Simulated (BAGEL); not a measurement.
# C2H2 (acetylene) at HF/6-31G(d) (density fitting with qzvpp-jkfit, spherical functions)

What is the vertical ionisation energy of C2H2 (acetylene) at HF/6-31G* (density fitting with qzvpp-jkfit, spherical functions)? 

Program for the calculation: BAGEL 1.2.2.

2 further runs of the same task are left out: 2 set aside as unsound or not needed.

**Measured values to compare with.**

NIST CCCBDB quotes, for the gas: vertical ionisation energy 11.49 eV.

The results are compared with them further down.

## Step 1: The molecule

The species is C2H2 (4 atoms), meant as a singlet with charge 0. SMILES: `C#C`. Geometry: relaxed at PBE0-D4/def2-TZVP.

Bond lengths: C1–C2 1.197 Å, C1–H3 1.065 Å, C2–H4 1.065 Å. Angles: C1–C2–H4 180.0°, C2–C1–H3 180.0°.

## Step 2: A single-point energy at HF/6-31G(d) (density fitting with qzvpp-jkfit, spherical functions)

The input, input.json:

```json
{ "bagel" : [

{
  "title" : "molecule",
  "basis" : "6-31gs.json",
  "df_basis" : "qzvpp-jkfit",
  "angstrom" : true,
  "geometry" : [
    { "atom" : "C", "xyz" : [    0.155500,   -0.542100,    0.200400 ] },
    { "atom" : "C", "xyz" : [   -0.155500,    0.542100,   -0.200400 ] },
    { "atom" : "H", "xyz" : [    0.432200,   -1.506500,    0.556900 ] },
    { "atom" : "H", "xyz" : [   -0.432200,    1.506500,   -0.556900 ] }
  ]
},
{
  "title" : "hf"
},
{
  "title" : "print",
  "file" : "orbitals.molden",
  "orbitals" : true
}

]}
```

The basis set 6-31G* is read from a file made from the Basis Set Exchange's data (not shown).

Run with:

```
$ BAGEL_NUM_THREADS=1 BAGEL input.json > input.out
```

Log:

```text
* using 1 threads per process

  ===============================================================
  ===============================================================

  *** Geometry ***

  { "atom" : "C", "xyz" : [      0.293852,     -1.024421,      0.378701 ] },
  { "atom" : "C", "xyz" : [     -0.293852,      1.024421,     -0.378701 ] },
  { "atom" : "H", "xyz" : [      0.816740,     -2.846872,      1.052388 ] },
  { "atom" : "H", "xyz" : [     -0.816740,      2.846872,     -1.052388 ] },

  Number of auxiliary basis functions:      186

  Since a DF basis is specified, we compute 2- and 3-index integrals:
    o Being stored without compression. Storage requirement is 0.002 GB

  Number of basis functions:       32
  Number of electrons      :       14

    * METHOD: MOLECULE                             0.02

  *** RHF ***

  === Nuclear Repulsion ===
    24.8454048114

      * DIIS with orbital gradients will be used.

  === RHF iteration (6-31gs.json) ===
      0        -76.76432744          0.02773746           0.00
      1        -76.81283038          0.00788756           0.00
      2        -76.81662902          0.00183109           0.00
      3        -76.81690575          0.00009617           0.00
      4        -76.81690717          0.00001579           0.00
      5        -76.81690721          0.00000360           0.00
      6        -76.81690721          0.00000022           0.00
      7        -76.81690721          0.00000004           0.00
      8        -76.81690721          0.00000000           0.00
    * SCF iteration converged.

    * Permanent dipole moment:
           (    0.000000,    -0.000000,     0.000000) a.u.

    * METHOD: HF                                   0.03

    * METHOD: PRINT                                0.00

  ===============================================================
```

Wall time 0.22 s (1 thread of Arm Neoverse V2, shared host).

## Step 3: The doublet cation, same level

The input, calc.json:

```json
{ "bagel" : [

{
  "title" : "molecule",
  "basis" : "6-31gs.json",
  "df_basis" : "qzvpp-jkfit",
  "angstrom" : true,
  "geometry" : [
    { "atom" : "C", "xyz" : [    0.155500,   -0.542100,    0.200400 ] },
    { "atom" : "C", "xyz" : [   -0.155500,    0.542100,   -0.200400 ] },
    { "atom" : "H", "xyz" : [    0.432200,   -1.506500,    0.556900 ] },
    { "atom" : "H", "xyz" : [   -0.432200,    1.506500,   -0.556900 ] }
  ]
},
{
  "title" : "uhf",
  "charge" : 1,
  "nopen" : 1
},
{
  "title" : "print",
  "file" : "orbitals.molden",
  "orbitals" : true
}

]}
```

The basis set 6-31G* is read from a file made from the Basis Set Exchange's data (not shown).

Run with:

```
$ BAGEL_NUM_THREADS=1 BAGEL calc.json > calc.out
```

Log:

```text
* using 1 threads per process

  ===============================================================
  ===============================================================

  *** Geometry ***

  { "atom" : "C", "xyz" : [      0.293852,     -1.024421,      0.378701 ] },
  { "atom" : "C", "xyz" : [     -0.293852,      1.024421,     -0.378701 ] },
  { "atom" : "H", "xyz" : [      0.816740,     -2.846872,      1.052388 ] },
  { "atom" : "H", "xyz" : [     -0.816740,      2.846872,     -1.052388 ] },

  Number of auxiliary basis functions:      186

  Since a DF basis is specified, we compute 2- and 3-index integrals:
    o Being stored without compression. Storage requirement is 0.002 GB

  Number of basis functions:       32
  Number of electrons      :       14

    * METHOD: MOLECULE                             0.02

  *** Open-shell HF ***

  === Nuclear Repulsion ===
    24.8454048114

      * DIIS with orbital gradients will be used.

  === UHF iteration (6-31gs.json) ===
      0        -76.41892762          0.04263423           0.00
      1        -76.45786350          0.00953264           0.00
      2        -76.45993421          0.00237749           0.00
      3        -76.46010500          0.00027333           0.00
      4        -76.46011443          0.00003144           0.00
      5        -76.46011806          0.00000930           0.00
      6        -76.46011918          0.00000276           0.00
      7        -76.46011931          0.00000103           0.00
      8        -76.46011933          0.00000005           0.00
      9        -76.46011933          0.00000001           0.00
     10        -76.46011933          0.00000000           0.00
    * SCF iteration converged.

    * S^2 (UHF) is 0.7536

    * Permanent dipole moment:
           (    0.000000,    -0.000000,     0.000000) a.u.

    * METHOD: UHF                                  0.05

    * METHOD: PRINT                                0.00

  ===============================================================
```

Wall time 0.22 s (1 thread of Arm Neoverse V2, shared host).

## Step 4: Outcome

Level: HF/6-31G* (density fitting with qzvpp-jkfit, spherical functions).

```
                                          quantity         value
                        singlet C2H2: total energy  -76.81691 Eh
                       singlet C2H2: dipole moment        0.00 D
                         singlet C2H2: HOMO energy     -10.93 eV
                         singlet C2H2: LUMO energy       5.95 eV
                       singlet C2H2: HOMO–LUMO gap      16.88 eV
                      doublet cation: total energy  -76.46012 Eh
                              doublet cation: ⟨S²⟩         0.754
vertical ionisation energy (to the doublet cation)      9.709 eV
```

What this shows: Removing an electron at fixed nuclei costs 9.71 eV (224 kcal/mol). −ε(HOMO) before ionisation, 10.93 eV, is 1.22 eV above this ionisation energy. The measured vertical value is 11.49 eV (NIST CCCBDB): this level is 1.78 eV (16 %) too low.
